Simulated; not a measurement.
# AlF₂ (quartet): inputs that go wrong at a displaced geometry (v2)

3 inputs are run for AlF₂ (quartet) as typed; the log has to tell whether the result can be used and what must change.

Method: the settings change from run to run; program: unnamed code, Gaussian basis.

43 further runs of the same task are left out: 16 for a known fault of the program, 17 that didn't finish, 10 set aside as unsound or not needed.

## Step 1: The geometry

The geometry is a PBE0/def2-TZVP stationary point (not a proven minimum) with its atoms shifted at random (size 0.100 Å).

3 atoms, charge 0, spin multiplicity 4.

Atoms are counted from 1 here; the program's logs count them from 0.

Bond lengths: Al1–F2 1.820 Å, Al1–F3 1.795 Å. Angles: F2–Al1–F3 65.8°.

Geometry (Å):

```
Al    0.07401   -0.88435   -0.00495
F    -0.09086    0.64480   -0.97758
F    -0.01424    0.61114    0.98461
```

## Step 2: Try 1

The input, in.yaml:

```yaml
crystal:
  periodic: [false, false, false]
  atoms:
    - {symbol: Al, position_ang: [0.074010, -0.884347, -0.004947]}
    - {symbol: F, position_ang: [-0.090864, 0.644805, -0.977580]}
    - {symbol: F, position_ang: [-0.014244, 0.611144, 0.984606]}
basis:
  gaussian: {orbitals: cc-pVDZ}
magnetization: {spin_polarized: false, initial_magnetization: 3}
correlation: {method: sc_nevpt2, electrons: outside_noble_gas, active_space: {window: {electrons: 5, orbitals: 4}}}
output: {forces: true}
```

The run is started by

```console
$ dft run in.yaml --threads 1 --pin off --events-out ev --progress --plain --max-ram 2393MiB
```

The log of the run:

```text
Functional definition: HF
  name "HF"
  cite "Fock, Z. Phys. 61, 126 (1930) doi:10.1007/BF01340294"
  parent pbe
  exchange = exact_x
  correlation = 0
443 factors; integrals over basis functions are off by at most 5.4e-4 eV
mean field evaluation 1: about -11989.6455 eV, gradient 1.4e1 eV
mean field evaluation 2: about -11989.7189 eV, gradient 1.5e1 eV
mean field evaluation 4: about -11990.9342 eV, gradient 1.6e0 eV
mean field evaluation 8: about -11990.9680 eV, gradient 6.3e-1 eV
mean field evaluation 16: about -11991.2807 eV, gradient 2.3e-2 eV
mean field evaluation 32: about -11989.1027 eV, gradient 1.4e-4 eV
mean field evaluation 64: about -11990.3835 eV, gradient 8.3e-6 eV
mean field evaluation 96: about -11989.1911 eV, gradient 7.0e-1 eV
mean field evaluation 128: about -11991.2780 eV, gradient 3.9e-1 eV
mean field evaluation 160: about -11990.3835 eV, gradient 6.6e-4 eV
mean field -11991.28069014 eV, -440.6714373807 hartree, gradient 8.4e-6 eV, S^2 3.750000; 14 other end points of the search recorded, 0 dependent functions left out
reference -11991.28069014 eV, -440.6714373807 hartree; 17, 14 occupied and 29, 32 virtual orbitals, 443 factors
state -11991.28069014 eV, -440.6714373807 hartree
state -11991.28069014 eV, -440.6714373807 hartree; corrected -12001.53539469 eV, -441.0482908218 hartree
state -11991.16675192 eV, -440.6672502281 hartree
state -11991.16675192 eV, -440.6672502281 hartree; corrected -12001.48608151 eV, -441.0464785961 hartree
state -11991.28069014 eV, -440.6714373807 hartree; corrected -12001.53539469 eV, -441.0482908218 hartree
WARN: 1 active orbitals are nearly empty or full. The corrections depend on them more than the energy does, and are more stable in an active space without them
the calculation of the forces begins
Error: an active orbital is full or empty, and SC-NEVPT2 has no forces then: leave it out of the active space
```

Run time: 7.5 s. Hardware: 1 thread of Arm Neoverse V2, shared host.

**Diagnosis.** The run stopped with an error. It says: «an active orbital is full or empty, and SC-NEVPT2 has no forces then: leave it out of the active space». Cure: drop the forces, or choose an active space whose orbitals are all partly filled.

## Step 3: Try 2

The input, in.yaml:

```yaml
crystal:
  periodic: [false, false, false]
  atoms:
    - {symbol: Al, position_ang: [0.074010, -0.884347, -0.004947]}
    - {symbol: F, position_ang: [-0.090864, 0.644805, -0.977580]}
    - {symbol: F, position_ang: [-0.014244, 0.611144, 0.984606]}
basis:
  gaussian: {orbitals: "6-31++G**"}
magnetization: {spin_polarized: false, initial_magnetization: 3}
hamiltonian: {xc: {name: B3LYP}, pseudopotentials: {relativity: scalar}}
correlation: {method: caspt2, electrons: valence, diis_vectors: 2}
```

Launched as before.

The log of the run:

```text
Error: YAML parse error: error: line 11 column 23: unknown variant `caspt2`, expected one of mp2, rpa, ccsd, ccsd_t, bccd, bccd_t, ccsdt, ccsdt_q, ccsdt_q_b, ccsdtq, fci, sc_nevpt2, fic_nevpt4_sd, fic_mrcisd_q, fic_mrcisd_q_relaxed
  --> <input>:11:23
   |
 9 | magnetization: {spin_polarized: false, initial_magnetization: 3}
10 | hamiltonian: {xc: {name: B3LYP}, pseudopotentials: {relativity: scalar}}
11 | correlation: {method: caspt2, electrons: valence, diis_vectors: 2}
   |                       ^ unknown variant `caspt2`, expected one of mp2, rpa, ccsd, ccsd_t, bccd, bccd_t, ccsdt, ccsdt_q, ccsdt_q_b, ccsdtq, fci, sc_nevpt2, fic_nevpt4_sd, fic_mrcisd_q, fic_mrcisd_q_relaxed
```

It took 0.03 s on 1 thread of Arm Neoverse V2, shared host.

What is wrong: The run was refused. The method's name isn't one that the program knows. To mend it, name one from the list in the message.

## Step 4: Try 3

The input, in.yaml:

```yaml
crystal:
  periodic: [false, false, false]
  atoms:
    - {symbol: Al, position_ang: [0.074010, -0.884347, -0.004947]}
    - {symbol: F, position_ang: [-0.090864, 0.644805, -0.977580]}
    - {symbol: F, position_ang: [-0.014244, 0.611144, 0.984606]}
basis:
  gaussian: {orbitals: 6-31G}
magnetization: {spin_polarized: true, initial_magnetization: 7}
correlation: {method: ccsd_t, electrons: outside_noble_gas}
accuracy: high
```

The command is unchanged.

The log of the run:

```text
Functional definition: HF
  name "HF"
  cite "Fock, Z. Phys. 61, 126 (1930) doi:10.1007/BF01340294"
  parent pbe
  exchange = exact_x
  correlation = 0
615 factors; integrals over basis functions are off by at most 3.2e-9 eV
mean field evaluation 1: about -11954.4167 eV, gradient 3.5e1 eV
mean field evaluation 2: about -11955.1094 eV, gradient 3.5e1 eV
mean field evaluation 4: about -11960.9243 eV, gradient 1.2e1 eV
mean field evaluation 8: about -11961.4629 eV, gradient 1.6e0 eV
mean field evaluation 16: about -11967.3406 eV, gradient 3.8e-1 eV
mean field evaluation 32: about -11967.9208 eV, gradient 6.7e-6 eV
mean field evaluation 64: about -11961.4397 eV, gradient 1.6e-4 eV
mean field evaluation 96: about -11967.9644 eV, gradient 3.7e-5 eV
mean field evaluation 128: about -11965.9685 eV, gradient 6.2e0 eV
mean field evaluation 160: about -11967.3436 eV, gradient 9.9e-8 eV
mean field evaluation 192: about -11967.3643 eV, gradient 8.5e-2 eV
mean field evaluation 224: about -11967.2976 eV, gradient 2.6e-8 eV
mean field evaluation 256: about -11967.9625 eV, gradient 2.7e-1 eV
mean field evaluation 288: about -11967.2002 eV, gradient 3.7e0 eV
mean field evaluation 320: about -11958.4976 eV, gradient 3.3e1 eV
mean field evaluation 352: about -11963.5116 eV, gradient 6.6e0 eV
mean field evaluation 384: about -11965.2281 eV, gradient 1.4e1 eV
mean field evaluation 416: about -11967.0352 eV, gradient 9.0e-1 eV
mean field evaluation 448: about -11967.2970 eV, gradient 6.2e-2 eV
mean field evaluation 480: about -11966.4629 eV, gradient 8.3e-1 eV
mean field evaluation 512: about -11966.8980 eV, gradient 2.3e0 eV
mean field evaluation 544: about -11966.6517 eV, gradient 5.1e-1 eV
mean field evaluation 576: about -11964.2903 eV, gradient 9.5e0 eV
mean field evaluation 608: about -11957.6571 eV, gradient 3.3e1 eV
mean field evaluation 640: about -11967.9187 eV, gradient 1.6e-1 eV
mean field evaluation 672: about -11963.8278 eV, gradient 1.5e1 eV
mean field evaluation 704: about -11963.9556 eV, gradient 7.7e-1 eV
mean field evaluation 736: about -11964.7374 eV, gradient 5.0e-1 eV
mean field evaluation 768: about -11966.3445 eV, gradient 6.7e-2 eV
mean field evaluation 800: about -11965.1723 eV, gradient 3.8e-2 eV
mean field evaluation 832: about -11964.2460 eV, gradient 3.6e0 eV
mean field evaluation 864: about -11963.2376 eV, gradient 5.4e-2 eV
mean field evaluation 896: about -11964.1246 eV, gradient 4.7e-1 eV
mean field evaluation 928: about -11965.0161 eV, gradient 2.5e0 eV
mean field evaluation 960: about -11963.0661 eV, gradient 7.7e-1 eV
mean field evaluation 992: about -11960.2611 eV, gradient 6.1e-4 eV
mean field evaluation 1024: about -11961.2656 eV, gradient 5.6e-1 eV
mean field evaluation 1056: about -11967.3966 eV, gradient 2.0e0 eV
mean field evaluation 1088: about -11966.4822 eV, gradient 1.2e0 eV
mean field evaluation 1120: about -11967.6435 eV, gradient 3.4e0 eV
mean field evaluation 1152: about -11962.8524 eV, gradient 2.3e1 eV
mean field evaluation 1184: about -11967.1454 eV, gradient 1.5e0 eV
mean field evaluation 1216: about -11967.2976 eV, gradient 1.3e-2 eV
mean field evaluation 1248: about -11966.6611 eV, gradient 1.9e-1 eV
mean field evaluation 1280: about -11966.5254 eV, gradient 6.2e-2 eV
mean field evaluation 1312: about -11966.6019 eV, gradient 4.0e-3 eV
mean field evaluation 1344: about -11961.7557 eV, gradient 2.2e1 eV
mean field evaluation 1376: about -11962.6017 eV, gradient 3.0e1 eV
mean field evaluation 1408: about -11966.3716 eV, gradient 9.7e-1 eV
mean field evaluation 1440: about -11967.2038 eV, gradient 8.8e0 eV
mean field evaluation 1472: about -11967.2017 eV, gradient 3.4e-1 eV
mean field evaluation 1504: about -11967.2199 eV, gradient 2.1e-1 eV
mean field evaluation 1536: about -11966.6080 eV, gradient 4.2e-3 eV
mean field evaluation 1568: about -11966.3174 eV, gradient 7.4e-1 eV
mean field evaluation 1600: about -11966.2271 eV, gradient 2.9e0 eV
mean field evaluation 1632: about -11965.4201 eV, gradient 2.1e-1 eV
mean field evaluation 1664: about -11963.8415 eV, gradient 1.9e1 eV
mean field evaluation 1696: about -11967.8369 eV, gradient 8.6e-1 eV
mean field evaluation 1728: about -11967.9644 eV, gradient 2.3e-3 eV
mean field evaluation 1760: about -11966.3521 eV, gradient 4.8e-4 eV
mean field evaluation 1792: about -11967.3387 eV, gradient 9.0e-1 eV
mean field evaluation 1824: about -11966.4610 eV, gradient 1.0e0 eV
mean field evaluation 1856: about -11967.3375 eV, gradient 5.2e-1 eV
mean field evaluation 1888: about -11967.9190 eV, gradient 8.2e-4 eV
mean field evaluation 1920: about -11965.2195 eV, gradient 1.5e-4 eV
mean field -11967.96436758 eV, -439.8145783310 hartree, gradient 2.8e-8 eV, S^2 15.766154; 41 other end points of the search recorded, 0 dependent functions left out
determinant -11967.96436758 eV, -439.8145783310 hartree, with singles and doubles -11972.85106451 eV, -439.9941611308 hartree
determinant -11967.92076834 eV, -439.8129760883 hartree, with singles and doubles -11972.85591710 eV, -439.9943394603 hartree
determinant -11967.91896616 eV, -439.8129098595 hartree, with singles and doubles -11972.85499096 eV, -439.9943054251 hartree
determinant -11967.36510622 eV, -439.7925558821 hartree, with singles and doubles -11972.11816155 eV, -439.9672274440 hartree
determinant -11967.34357253 eV, -439.7917645336 hartree, with singles and doubles -11972.19105671 eV, -439.9699062917 hartree
determinant -11967.29757785 eV, -439.7900742602 hartree, with singles and doubles -11972.23442416 eV, -439.9715000158 hartree
determinant -11966.66299487 eV, -439.7667537658 hartree, with singles and doubles -11971.46408557 eV, -439.9431905950 hartree
determinant -11966.60802689 eV, -439.7647337299 hartree, with singles and doubles -11971.47686593 eV, -439.9436602644 hartree
determinant -11966.60187704 eV, -439.7645077273 hartree, with singles and doubles -11971.33934524 eV, -439.9386064725 hartree
determinant -11966.52551685 eV, -439.7617015420 hartree, with singles and doubles -11971.13098923 eV, -439.9309495300 hartree
determinant -11966.52012266 eV, -439.7615033092 hartree, with singles and doubles -11971.20548210 eV, -439.9336870926 hartree
determinant -11966.49084399 eV, -439.7604273378 hartree, with singles and doubles -11970.64294569 eV, -439.9130142607 hartree
determinant -11966.39460095 eV, -439.7568904713 hartree, with singles and doubles -11970.94735622 eV, -439.9242011415 hartree
determinant -11966.35212689 eV, -439.7553295785 hartree, with singles and doubles -11970.50969776 eV, -439.9081174898 hartree
determinant -11966.34566252 eV, -439.7550920173 hartree, with singles and doubles -11971.59101499 eV, -439.9478551652 hartree
determinant -11965.84295063 eV, -439.7366176960 hartree, with singles and doubles -11970.86498511 eV, -439.9211740592 hartree
determinant -11965.53823917 eV, -439.7254197563 hartree, with singles and doubles -11969.83037741 eV, -439.8831529274 hartree
determinant -11965.41363751 eV, -439.7208407299 hartree, with singles and doubles -11969.69269155 eV, -439.8780930654 hartree
determinant -11965.21951131 eV, -439.7137067237 hartree, with singles and doubles -11969.24449057 eV, -439.8616219831 hartree
determinant -11965.17292936 eV, -439.7119948684 hartree, with singles and doubles -11970.56294647 eV, -439.9100743437 hartree
determinant -11965.10756587 eV, -439.7095928044 hartree, with singles and doubles -11969.12528778 eV, -439.8572413615 hartree
determinant -11964.75615154 eV, -439.6966785661 hartree, with singles and doubles -11970.01058647 eV, -439.8897754880 hartree
determinant -11964.48831654 eV, -439.6868358114 hartree, with singles and doubles -11968.87583277 eV, -439.8480740590 hartree
determinant -11961.43973658 eV, -439.5748025642 hartree, with singles and doubles -11971.52186072 eV, -439.9453137925 hartree
determinant -11967.96436758 eV, -439.8145783310 hartree, with singles and doubles -11972.86005687 eV, -439.9944915940 hartree
determinant -11967.92076834 eV, -439.8129760883 hartree, with singles and doubles -11972.86129814 eV, -439.9945372099 hartree
determinant -11967.91896616 eV, -439.8129098595 hartree, with singles and doubles -11972.86265009 eV, -439.9945868931 hartree
mean field evaluation 1952: about -11967.9190 eV, gradient 6.0e-5 eV
7 core orbitals not correlated: weight in the atoms' cores, before any rotation towards them, 1.000 or more for the frozen orbitals, at most 0.000 for the correlated occupied ones
reference -11967.91896614 eV, -439.8129098589 hartree; 12, 5 occupied and 12, 19 virtual orbitals, 615 factors
second order -4.46155591 eV of doubles, -0.00000000 eV of singles
cycle   1  -4.47521752 eV  change   -7.4e-1 eV  update   5.3e-2
cycle   2  -4.88377815 eV  change   -4.1e-1 eV  update   2.9e-2
cycle   3  -4.91661672 eV  change   -3.3e-2 eV  update   1.3e-2
cycle   4  -4.93703538 eV  change   -2.0e-2 eV  update   7.9e-3
cycle   5  -4.93601384 eV  change    1.0e-3 eV  update   4.4e-3
cycle   6  -4.94501473 eV  change   -9.0e-3 eV  update   2.1e-3
cycle   7  -4.94087666 eV  change    4.1e-3 eV  update   1.2e-3
cycle   8  -4.94445571 eV  change   -3.6e-3 eV  update   8.7e-4
cycle   9  -4.94370718 eV  change    7.5e-4 eV  update   5.9e-4
cycle  10  -4.94377984 eV  change   -7.3e-5 eV  update   2.9e-4
cycle  11  -4.94366805 eV  change    1.1e-4 eV  update   1.7e-4
cycle  12  -4.94365264 eV  change    1.5e-5 eV  update   1.2e-4
cycle  13  -4.94363721 eV  change    1.5e-5 eV  update   8.9e-5
cycle  14  -4.94369450 eV  change   -5.7e-5 eV  update   5.1e-5
cycle  15  -4.94367506 eV  change    1.9e-5 eV  update   2.3e-5
cycle  16  -4.94366925 eV  change    5.8e-6 eV  update   1.2e-5
cycle  17  -4.94367540 eV  change   -6.1e-6 eV  update   6.7e-6
cycle  18  -4.94368077 eV  change   -5.4e-6 eV  update   3.4e-6
cycle  19  -4.94368062 eV  change    1.4e-7 eV  update   2.1e-6
cycle  20  -4.94367903 eV  change    1.6e-6 eV  update   1.5e-6
cycle  21  -4.94367863 eV  change    4.0e-7 eV  update   9.6e-7
cycle  22  -4.94367876 eV  change   -1.4e-7 eV  update   7.2e-7
cycle  23  -4.94367842 eV  change    3.4e-7 eV  update   5.5e-7
cycle  24  -4.94367836 eV  change    6.6e-8 eV  update   4.1e-7
cycle  25  -4.94367841 eV  change   -5.2e-8 eV  update   3.1e-7
cycle  26  -4.94367851 eV  change   -9.8e-8 eV  update   1.9e-7
cycle  27  -4.94367842 eV  change    8.5e-8 eV  update   1.1e-7
cycle  28  -4.94367840 eV  change    2.0e-8 eV  update   5.0e-8
cycle  29  -4.94367839 eV  change    1.3e-8 eV  update   2.9e-8
cycle  30  -4.94367842 eV  change   -2.8e-8 eV  update   2.2e-8
cycle  31  -4.94367843 eV  change   -1.5e-8 eV  update   3.9e-8
cycle  32  -4.94367844 eV  change   -3.9e-9 eV  update   2.2e-8
cycle  33  -4.94367844 eV  change   -4.7e-9 eV  update   1.4e-8
cycle  34  -4.94367845 eV  change   -5.6e-9 eV  update   9.8e-9
cycle  35  -4.94367844 eV  change    2.0e-9 eV  update   6.5e-9
cycle  36  -4.94367844 eV  change    4.4e-9 eV  update   4.2e-9
cycle  37  -4.94367844 eV  change  -3.1e-10 eV  update   2.4e-9
cycle  38  -4.94367844 eV  change   -1.2e-9 eV  update   1.5e-9
cycle  39  -4.94367844 eV  change    1.2e-9 eV  update  8.1e-10
cycle  40  -4.94367844 eV  change   9.3e-10 eV  update  4.6e-10
perturbative correction -0.05604040 eV, -0.0020594468 hartree
WARN: these amplitudes may be one of several solutions (largest doubles amplitude 0.05, level shift 10.03 eV)
Total energy: -11972.91868499 eV, -439.9966461375 hartree
```

Wall time 15 s (1 thread of Arm Neoverse V2, shared host).

**Diagnosis.** The run converged, which proves nothing about the input. Far too many unpaired electrons are asked for. Its energy belongs to the state of multiplicity 8, not to the quartet that was meant. To mend it, set initial_magnetization to that of the wanted state.

## Step 5: How the runs ended

| try | level | ended | cause | time |
| --- | --- | --- | --- | --- |
| 1 | NEVPT2(5,4)/cc-pVDZ | stopped by an error | an active orbital is full or empty, and SC-NEVPT2 has no forces then: leave it out of the active space | 7.5 s |
| 2 | 'caspt2'/6-31++G** | refused | the method's name isn't one that the program knows | 0.03 s |
| 3 | CCSD(T) on UHF/6-31G | converged | far too many unpaired electrons are asked for | 15 s |

1 stopped by an error, 1 refused, 1 converged. The input that converges on a wrong geometry or spin is the dangerous one: no error points at it, so geometry and ⟨S²⟩ have to be checked.
